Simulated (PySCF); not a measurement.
# Where PBE holds and where it fails for cubic BN

Programs: PySCF.

```csv
property,PBE,PBE0,G0W0@PBE,CCSD(T),reference,PBE less reference
equilibrium lattice constant a (Å),3.627,3.601,–,3.603,3.593,+0.95 %
bulk modulus B0 (GPa),374,401,–,392,410 (388–410),-8.8 %
cohesive energy (eV/atom),6.92,–,–,6.94,6.76,+0.16 eV/atom
"band gap (eV), at the measured cell",4.45,6.63,6.23,–,6.2*,-1.75 eV
```

PBE is well off the measurement for the lattice constant a (+0.95 %, at least halved by PBE0, CCSD(T)); band gap (-1.75 eV, at least halved by PBE0, G0W0@PBE).  In between: bulk modulus (-8.8 %), cohesive energy (+0.16 eV/atom).

A star marks values at room or unstated temperature without corrections; heat and zero-point motion as a rule enlarge cells and lower moduli and gaps.

Called good within 0.30 % for the lattice constant a, 5.0 % for the bulk modulus, 0.10 eV/atom for the cohesive energy (and 5 % of it).

Called well off beyond 0.62 % for the lattice constant a, 13.2 % for the bulk modulus, 0.25 eV/atom for the cohesive energy, 1.09 eV for the band gap (bounds picked here from the quality of each reference).

Brackets give the range of the sources taken for a reference, where it is wide.

Differences are worked out from the printed values.

The references are measured values: lattice constant a corrected to a static lattice, bulk modulus corrected to a static lattice, cohesive energy corrected to a static lattice, band gap room temperature.

Unless a row names a cell, each level is at its own relaxed cell.

Density-functional gaps are differences of (generalised) Kohn–Sham levels.

References as tabulated in Mejia-Rodriguez and Trickey (2018), arXiv:1807.09216; Goldzak et al. (2022), arXiv:2208.04865; arXiv:1206.3780.
